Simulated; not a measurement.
# NH₃ (singlet): correlated methods under varied settings at a displaced geometry (v1)

What do other methods and options give for NH₃ (singlet) at this geometry, and how long do they take?

Computed with an electronic-structure code, Gaussian basis. Level: the settings change from run to run.

14 further runs of the same task are left out: 4 that didn't finish, 10 set aside as unsound or not needed. Runs told in other sessions of the task aren't counted.

## 1. The geometry

The geometry is a PBE0/def2-TZVP stationary point (not a proven minimum) with its atoms shifted at random (size 0.040 Å).

4 atoms, charge 0, spin multiplicity 1.

Atoms are counted from 1 here; the program's logs count them from 0.

Bond lengths: N1–H2 1.007 Å, N1–H3 1.008 Å, N1–H4 1.046 Å. Angles: H2–N1–H3 106.8°, H2–N1–H4 109.5°, H3–N1–H4 111.0°.

## 2. BCCD/6-31G*

File in.yaml:

```yaml
crystal:
  periodic: [false, false, false]
  atoms:
    - {symbol: N, position_ang: [0.000900, -0.000508, -0.061418]}
    - {symbol: H, position_ang: [0.938253, -0.003626, 0.307841]}
    - {symbol: H, position_ang: [-0.434916, 0.850941, 0.256999]}
    - {symbol: H, position_ang: [-0.515838, -0.840259, 0.288651]}
basis:
  gaussian: {orbitals: "6-31G*"}
magnetization: {spin_polarized: true, initial_magnetization: 0}
hamiltonian: {xc: {name: PBE0}}
correlation: {method: bccd, electrons: outside_noble_gas}
```

On the command line:

```bash
dft run in.yaml --threads 1 --pin off --events-out ev --progress --plain --max-ram 2393MiB
```

Standard output:

```text
Functional definition: PBE0
  name "PBE0"
  cite "Adamo & Barone, J. Chem. Phys. 110, 6158 (1999) doi:10.1063/1.478522"
  cite "Perdew, Burke & Ernzerhof, Phys. Rev. Lett. 77, 3865 (1996) doi:10.1103/PhysRevLett.77.3865"
  parent pbe
  parameter a = 0.25
  parameter kappa = 0.804
  parameter beta = 0.06672455060314922
  exchange = (1 - a)*pbe_x(kappa = kappa, mu = beta*pi^2/3) + a*exact_x
  correlation = pbe_c(beta = beta)
232 factors; integrals over basis functions are off by at most 5.9e-4 eV
mean field evaluation 1: about -1532.7729 eV, gradient 3.2e1 eV
mean field evaluation 2: about -1532.7701 eV, gradient 3.2e1 eV
mean field evaluation 4: about -1536.7742 eV, gradient 8.6e-1 eV
mean field evaluation 8: about -1536.7772 eV, gradient 7.4e-4 eV
mean field -1536.77720351 eV, -56.4755205641 hartree, gradient 3.7e-6 eV, S^2 0.000000; 0 other end points of the search recorded, 0 dependent functions left out
1 core orbitals not correlated: weight in the atoms' cores, before any rotation towards them, 1.000 or more for the frozen orbitals, at most 0.000 for the correlated occupied ones
reference -1528.72644014 eV, -56.1796604672 hartree; 4, 4 occupied and 16, 16 virtual orbitals, 232 factors
second order -4.69767186 eV of doubles, -0.04450505 eV of singles
cycle   1  -4.96174230 eV  change   -2.2e-1 eV  update   3.9e-2
cycle   2  -5.06727818 eV  change   -1.1e-1 eV  update   1.3e-2
cycle   3  -5.10080460 eV  change   -3.4e-2 eV  update   4.9e-3
cycle   4  -5.10186575 eV  change   -1.1e-3 eV  update   9.6e-4
cycle   5  -5.10177011 eV  change    9.6e-5 eV  update   2.3e-4
cycle   6  -5.10177118 eV  change   -1.1e-6 eV  update   6.1e-5
cycle   7  -5.10178254 eV  change   -1.1e-5 eV  update   1.8e-5
cycle   8  -5.10178039 eV  change    2.2e-6 eV  update   7.3e-6
Total energy: -1533.82822053 eV, -56.3671474383 hartree
```

Run time: 0.69 s. Hardware: 1 thread of Arm Neoverse N1, shared host.

From the report: ⟨S²⟩ of the determinant 0.000 (pure singlet: 0.00); correlation -5.1018 eV; largest double amplitude 0.05.

## 3. CCSD on UHF/cc-pVDZ

in.yaml: that of step 2 with these lines changed.

```diff
@@ -8,5 +8,6 @@
 basis:
-  gaussian: {orbitals: "6-31G*"}
+  gaussian: {orbitals: cc-pVDZ}
 magnetization: {spin_polarized: true, initial_magnetization: 0}
-hamiltonian: {xc: {name: PBE0}}
-correlation: {method: bccd, electrons: outside_noble_gas}
+correlation: {method: ccsd, electrons: all}
+scf: {lower_state_search: off}
+output: {forces: true}
```

The command is unchanged.

Standard output, shortened:

```text
Functional definition: HF
  name "HF"
  cite "Fock, Z. Phys. 61, 126 (1930) doi:10.1007/BF01340294"
  parent pbe
[...]
264 factors; integrals over basis functions are off by at most 1.3e-3 eV
[...]
mean field -1529.09818406 eV, -56.1933218042 hartree, gradient 3.3e-6 eV, S^2 0.000000; 0 other end points of the search recorded, 0 dependent functions left out
reference -1529.09818406 eV, -56.1933218042 hartree; 5, 5 occupied and 24, 24 virtual orbitals, 264 factors
second order -5.14899431 eV of doubles, -0.00000000 eV of singles
cycle   1  -5.44736101 eV  change   -3.0e-1 eV  update   3.6e-2
[...]
cycle   9  -5.58605047 eV  change   -5.1e-7 eV  update   1.1e-6
[...]
Total energy: -1534.68423453 eV, -56.3986053727 hartree
Atom 0 at     0.000900    -0.000508    -0.061418 Å, force    -0.588325    -1.152495    -0.789059 eV/Å
Atom 1 at     0.938253    -0.003626     0.307841 Å, force     0.423783    -0.199319     0.413672 eV/Å
Atom 2 at    -0.434916     0.850941     0.256999 Å, force    -0.431368     0.201944     0.419678 eV/Å
Atom 3 at    -0.515838    -0.840259     0.288651 Å, force     0.595909     1.149870    -0.044290 eV/Å
Dipole moment:    -0.004456     0.007114     0.312242 e Å
Checks for a lower state left out: starts, cluster_reference, orbital_swaps, neighbouring_geometries, increment
```

Run time: 1.1 s. Hardware: 1 thread of Arm Neoverse N1, shared host.

From the report: ⟨S²⟩ of the determinant 0.000 (pure singlet: 0.00); correlation -5.5861 eV; T1 0.005; largest double amplitude 0.05.

## 4. HF/cc-pVDZ

in.yaml: that of step 3 with these lines changed.

```diff
@@ -10,4 +10,3 @@
 magnetization: {spin_polarized: true, initial_magnetization: 0}
-correlation: {method: ccsd, electrons: all}
-scf: {lower_state_search: off}
-output: {forces: true}
+hamiltonian: {xc: hf}
+output: {forces: true, orbitals: {seedname: orbitals}}
```

Same command.

Standard output, shortened:

```text
Functional definition: HF
  name "HF"
  cite "Fock, Z. Phys. 61, 126 (1930) doi:10.1007/BF01340294"
  parent pbe
[...]
264 factors; integrals over basis functions are off by at most 1.3e-3 eV
[...]
mean field -1529.09818406 eV, -56.1933218042 hartree, gradient 2.4e-5 eV, S^2 0.000000; 0 other end points of the search recorded, 0 dependent functions left out
[...]
reference -1529.09818406 eV, -56.1933218042 hartree; 5, 5 occupied and 24, 24 virtual orbitals, 264 factors
Total energy: -1529.09818406 eV, -56.1933218042 hartree
Atom 0 at     0.000900    -0.000508    -0.061418 Å, force    -0.565556    -1.107241     0.027257 eV/Å
Atom 1 at     0.938253    -0.003626     0.307841 Å, force    -0.160916    -0.213828     0.119284 eV/Å
Atom 2 at    -0.434916     0.850941     0.256999 Å, force    -0.178136    -0.342794     0.160638 eV/Å
Atom 3 at    -0.515838    -0.840259     0.288651 Å, force     0.904608     1.663863    -0.307179 eV/Å
Dipole moment:    -0.004691     0.007099     0.324379 e Å
```

Wall time 0.18 s (1 thread of Arm Neoverse N1, shared host).

From the report: ⟨S²⟩ of the determinant 0.000 (pure singlet: 0.00).

## 5. NEVPT2(2,6)/def2-mTZVP

in.yaml: that of step 4 with these lines changed.

```diff
@@ -8,5 +8,3 @@
 basis:
-  gaussian: {orbitals: cc-pVDZ}
-magnetization: {spin_polarized: true, initial_magnetization: 0}
-hamiltonian: {xc: hf}
-output: {forces: true, orbitals: {seedname: orbitals}}
+  gaussian: {orbitals: def2-mTZVP}
+correlation: {method: sc_nevpt2, electrons: outside_noble_gas, active_space: {window: {electrons: 2, orbitals: 6}}}
```

The command is unchanged.

Standard output:

```text
Functional definition: HF
  name "HF"
  cite "Fock, Z. Phys. 61, 126 (1930) doi:10.1007/BF01340294"
  parent pbe
  exchange = exact_x
  correlation = 0
264 factors; integrals over basis functions are off by at most 1.0e-3 eV
mean field evaluation 1: about -1527.6267 eV, gradient 3.0e1 eV
mean field evaluation 2: about -1527.6268 eV, gradient 3.0e1 eV
mean field evaluation 4: about -1529.4307 eV, gradient 1.6e0 eV
mean field evaluation 8: about -1529.4406 eV, gradient 4.8e-4 eV
mean field -1529.44064107 eV, -56.2059068670 hartree, gradient 2.3e-6 eV, S^2 0.000000; 0 other end points of the search recorded, 0 dependent functions left out
reference -1529.44064107 eV, -56.2059068670 hartree; 5, 5 occupied and 23, 23 virtual orbitals, 264 factors
state -1530.10124193 eV, -56.2301835011 hartree
state -1530.10124193 eV, -56.2301835011 hartree; corrected -1534.06257347 eV, -56.3757597502 hartree
Total energy: -1534.06257347 eV, -56.3757597502 hartree
```

Run time: 0.9 s. Hardware: 1 thread of Arm Neoverse N1, shared host.

From the report: 36 determinants; active occupations 1.98, 0.01, 0.00, 0.00, 0.00, 0.00.

## 6. MRCISD+Q(2,3)/cc-pVDZ

in.yaml: that of step 5 with these lines changed.

```diff
@@ -8,3 +8,3 @@
 basis:
-  gaussian: {orbitals: def2-mTZVP}
-correlation: {method: sc_nevpt2, electrons: outside_noble_gas, active_space: {window: {electrons: 2, orbitals: 6}}}
+  gaussian: {orbitals: cc-pVDZ}
+correlation: {method: fic_mrcisd_q, electrons: valence, active_space: {window: {electrons: 2, orbitals: 3}}}
```

Launched as before.

Standard output, shortened:

```text
Functional definition: HF
  name "HF"
  cite "Fock, Z. Phys. 61, 126 (1930) doi:10.1007/BF01340294"
  parent pbe
[...]
264 factors; integrals over basis functions are off by at most 1.3e-3 eV
[...]
mean field -1529.09818406 eV, -56.1933218042 hartree, gradient 4.7e-6 eV, S^2 0.000000; 0 other end points of the search recorded, 0 dependent functions left out
reference -1529.09818406 eV, -56.1933218042 hartree; 5, 5 occupied and 24, 24 virtual orbitals, 264 factors
state -1529.72328617 eV, -56.2162938830 hartree
contracted CI cycle   1: correlation 0.00000000 eV, 0.0000000000 hartree, residual 2.17e1 eV
contracted CI cycle   2: correlation -4.55848468 eV, -0.1675212221 hartree, residual 3.92e0 eV
contracted CI cycle   3: correlation -4.72423356 eV, -0.1736123812 hartree, residual 9.40e-1 eV
contracted CI cycle   4: correlation -4.73487288 eV, -0.1740033691 hartree, residual 2.36e-1 eV
contracted CI cycle   5: correlation -4.73555251 eV, -0.1740283449 hartree, residual 6.95e-2 eV
contracted CI cycle   6: correlation -4.73562014 eV, -0.1740308300 hartree, residual 2.48e-2 eV
contracted CI cycle   7: correlation -4.73562945 eV, -0.1740311722 hartree, residual 9.83e-3 eV
contracted CI cycle   8: correlation -4.73563082 eV, -0.1740312226 hartree, residual 3.73e-3 eV
contracted CI cycle   9: correlation -4.73563102 eV, -0.1740312301 hartree, residual 1.44e-3 eV
contracted CI cycle  10: correlation -4.73563106 eV, -0.1740312314 hartree, residual 6.35e-4 eV
state -1529.72328617 eV, -56.2162938830 hartree; corrected -1534.71774648 eV, -56.3998369142 hartree
Total energy: -1534.71774648 eV, -56.3998369142 hartree
```

It took 0.72 s on 1 thread of Arm Neoverse N1, shared host.

From the report: 9 determinants; active occupations 1.98, 0.02, 0.00.

## 7. CASSCF(4,6)/6-31G*

in.yaml: that of step 6 with these lines changed.

```diff
@@ -8,3 +8,3 @@
 basis:
-  gaussian: {orbitals: cc-pVDZ}
-correlation: {method: fic_mrcisd_q, electrons: valence, active_space: {window: {electrons: 2, orbitals: 3}}}
+  gaussian: {orbitals: "6-31G*"}
+correlation: {active_space: {window: {electrons: 4, orbitals: 6}, states: [{multiplicity: 1, weights: [1, 0.5, 0.5]}, {multiplicity: 3, weights: [1]}], root: 2}}
```

The command is unchanged.

Standard output:

```text
Functional definition: HF
  name "HF"
  cite "Fock, Z. Phys. 61, 126 (1930) doi:10.1007/BF01340294"
  parent pbe
  exchange = exact_x
  correlation = 0
389 factors; integrals over basis functions are off by at most 1.6e-7 eV
mean field evaluation 1: about -1527.4217 eV, gradient 2.6e1 eV
mean field evaluation 2: about -1527.4210 eV, gradient 2.6e1 eV
mean field evaluation 4: about -1528.7818 eV, gradient 1.5e0 eV
mean field evaluation 8: about -1528.7886 eV, gradient 5.5e-3 eV
mean field -1528.78862002 eV, -56.1819455357 hartree, gradient 1.1e-6 eV, S^2 0.000000; 0 other end points of the search recorded, 0 dependent functions left out
reference -1528.78862002 eV, -56.1819455357 hartree; 5, 5 occupied and 16, 16 virtual orbitals, 389 factors
state -1529.72482260 eV, -56.2163503457 hartree
state -1521.81904913 eV, -55.9258185297 hartree
state -1519.65319031 eV, -55.8462246859 hartree
state -1522.59984931 eV, -55.9545124068 hartree
Total energy: -1519.65319031 eV, -55.8462246859 hartree
```

Run time: 1.7 s. Hardware: 1 thread of Arm Neoverse N1, shared host.

From the report: 225 determinants; active occupations (of the averaged states) 1.98, 1.32, 0.50, 0.18, 0.01, 0.01.

## 8. CCSDT on UHF/def2-mTZVP

File in.yaml:

```yaml
crystal:
  periodic: [false, false, false]
  atoms:
    - {symbol: N, position_ang: [0.000900, -0.000508, -0.061418]}
    - {symbol: H, position_ang: [0.938253, -0.003626, 0.307841]}
    - {symbol: H, position_ang: [-0.434916, 0.850941, 0.256999]}
    - {symbol: H, position_ang: [-0.515838, -0.840259, 0.288651]}
basis:
  gaussian: {orbitals: def2-mTZVP, fitting: {mean_field: def2-universal-jkfit}}
magnetization: {spin_polarized: true, initial_magnetization: 0}
correlation: {method: ccsdt, electrons: valence}
```

Launched as before.

Standard output, shortened:

```text
Functional definition: HF
  name "HF"
  cite "Fock, Z. Phys. 61, 126 (1930) doi:10.1007/BF01340294"
  parent pbe
[...]
131 factors; integrals over basis functions are off by at most 4.1e-1 eV
[...]
mean field -1529.44087416 eV, -56.2059154329 hartree, gradient 1.5e-6 eV, S^2 0.000000; 0 other end points of the search recorded, 0 dependent functions left out
1 core orbitals not correlated: weight in the atoms' cores, before any rotation towards them, 1.000 or more for the frozen orbitals, at most 0.000 for the correlated occupied ones
reference -1529.44087416 eV, -56.2059154329 hartree; 4, 4 occupied and 23, 23 virtual orbitals, 131 factors
second order -4.95087512 eV of doubles, -0.00000000 eV of singles
cycle   1  -5.17495271 eV  change   -2.2e-1 eV  update   4.8e-2
[...]
cycle  12  -5.45614678 eV  change    1.2e-7 eV  update   3.0e-7
Total energy: -1534.89702093 eV, -56.4064251288 hartree
```

Run time: 2.6 s. Hardware: 1 thread of Arm Neoverse N1, shared host.

From the report: ⟨S²⟩ of the determinant 0.000 (pure singlet: 0.00); correlation -5.4561 eV; T1 0.007; largest double amplitude 0.05.

## 9. MP2 on UHF/cc-pVDZ

in.yaml: that of step 8 with these lines changed.

```diff
@@ -8,4 +8,4 @@
 basis:
-  gaussian: {orbitals: def2-mTZVP, fitting: {mean_field: def2-universal-jkfit}}
+  gaussian: {orbitals: cc-pVDZ, point_charges: [{charge: -1.00, position_ang: [5.316, -0.277, -0.653]}]}
 magnetization: {spin_polarized: true, initial_magnetization: 0}
-correlation: {method: ccsdt, electrons: valence}
+correlation: {method: mp2, electrons: outside_noble_gas}
```

The command is unchanged.

Standard output:

```text
Functional definition: HF
  name "HF"
  cite "Fock, Z. Phys. 61, 126 (1930) doi:10.1007/BF01340294"
  parent pbe
  exchange = exact_x
  correlation = 0
264 factors; integrals over basis functions are off by at most 1.3e-3 eV
mean field evaluation 1: about -1527.6470 eV, gradient 1.9e1 eV
mean field evaluation 2: about -1527.6467 eV, gradient 1.9e1 eV
mean field evaluation 4: about -1529.1083 eV, gradient 1.1e0 eV
mean field evaluation 8: about -1529.1172 eV, gradient 1.1e-6 eV
mean field -1529.11723084 eV, -56.1940217604 hartree, gradient 3.4e-6 eV, S^2 0.000000; 0 other end points of the search recorded, 0 dependent functions left out
1 core orbitals not correlated: weight in the atoms' cores, before any rotation towards them, 1.000 or more for the frozen orbitals, at most 0.000 for the correlated occupied ones
reference -1529.11723084 eV, -56.1940217604 hartree; 4, 4 occupied and 24, 24 virtual orbitals, 264 factors
second order -5.07759836 eV of doubles, -0.00000000 eV of singles
Total energy: -1534.19482920 eV, -56.3806200586 hartree
```

It took 0.15 s on 1 thread of Arm Neoverse N1, shared host.

From the report: ⟨S²⟩ of the determinant 0.000 (pure singlet: 0.00).

## 10. BCCD/cc-pVDZ

in.yaml: that of step 9 with these lines changed.

```diff
@@ -8,4 +8,6 @@
 basis:
-  gaussian: {orbitals: cc-pVDZ, point_charges: [{charge: -1.00, position_ang: [5.316, -0.277, -0.653]}]}
+  gaussian: {orbitals: cc-pVDZ}
 magnetization: {spin_polarized: true, initial_magnetization: 0}
-correlation: {method: mp2, electrons: outside_noble_gas}
+hamiltonian: {xc: {name: PBE}}
+correlation: {method: bccd, electrons: valence}
+output: {forces: true}
```

Same command.

Standard output, shortened:

```text
Functional definition: PBE
  name "PBE"
  cite "Perdew, Burke & Ernzerhof, Phys. Rev. Lett. 77, 3865 (1996) doi:10.1103/PhysRevLett.77.3865"
  parent pbe
[...]
264 factors; integrals over basis functions are off by at most 1.3e-3 eV
[...]
mean field -1536.75788494 eV, -56.4748106197 hartree, gradient 1.5e-6 eV, S^2 0.000000; 0 other end points of the search recorded, 0 dependent functions left out
1 core orbitals not correlated: weight in the atoms' cores, before any rotation towards them, 1.000 or more for the frozen orbitals, at most 0.000 for the correlated occupied ones
reference -1528.96069706 eV, -56.1882692502 hartree; 4, 4 occupied and 24, 24 virtual orbitals, 264 factors
second order -5.17616769 eV of doubles, -0.10310788 eV of singles
cycle   1  -5.50359500 eV  change   -2.3e-1 eV  update   3.6e-2
[...]
cycle   8  -5.63545479 eV  change    3.5e-7 eV  update   3.5e-6
[...]
Total energy: -1534.59615185 eV, -56.3953683938 hartree
Atom 0 at     0.000900    -0.000508    -0.061418 Å, force    -0.590940    -1.157638    -0.823335 eV/Å
Atom 1 at     0.938253    -0.003626     0.307841 Å, force     0.455453    -0.199285     0.426596 eV/Å
Atom 2 at    -0.434916     0.850941     0.256999 Å, force    -0.445901     0.230727     0.430830 eV/Å
Atom 3 at    -0.515838    -0.840259     0.288651 Å, force     0.581388     1.126197    -0.034091 eV/Å
Dipole moment:    -0.004458     0.007108     0.312233 e Å
```

Wall time 2.3 s (1 thread of Arm Neoverse N1, shared host).

From the report: ⟨S²⟩ of the determinant 0.000 (pure singlet: 0.00); correlation -5.6355 eV; largest double amplitude 0.05.

## 11. The runs in one table

Where basis and cores are those of an earlier RCCSDTQ/cc-pVDZ run (-1534.7388 eV), and the records show the same count of frozen orbitals and kind of state, the miss against it is given; a blank cell means that this couldn't be shown.

```csv
level,correlated,functions,energy (eV),from RCCSDTQ (meV),time
BCCD/6-31G* (on PBE0 orbitals),outside noble gas,21,-1533.8282,,0.69 s
CCSD on UHF/cc-pVDZ,all,29,-1534.6842,,1.1 s
HF/cc-pVDZ,,29,-1529.0982,5640.6,0.18 s
"NEVPT2(2,6)/def2-mTZVP",outside noble gas,28,-1534.0626,,0.9 s
"MRCISD+Q(2,3)/cc-pVDZ",valence,29,-1534.7177,,0.72 s
"CASSCF(4,6)/6-31G* (excited root 2 of an average)",,21,-1519.6532,,1.7 s
CCSDT on UHF/def2-mTZVP,valence,28,-1534.8970,,2.6 s
MP2 on UHF/cc-pVDZ (beside a point charge),outside noble gas,29,-1534.1948,,0.15 s
BCCD/cc-pVDZ (on PBE orbitals),valence,29,-1534.5962,142.7,2.3 s
```

## 12. Results

| quantity | value |
| --- | --- |
| runs | 9 |
| quickest | MP2 on UHF/cc-pVDZ (beside a point charge), 0.15 s |
| slowest | CCSDT on UHF/def2-mTZVP, 2.6 s |

In words: Total energies in different bases, with other cores or another treatment of relativity can't be set against each other. CCSDT on UHF/def2-mTZVP took 17 times as long as MP2 on UHF/cc-pVDZ (beside a point charge); the jobs differ in more than the method. Hartree-Fock, CASSCF and CASCI lack dynamic correlation by design. Cores frozen from Kohn-Sham orbitals shift the total energy.
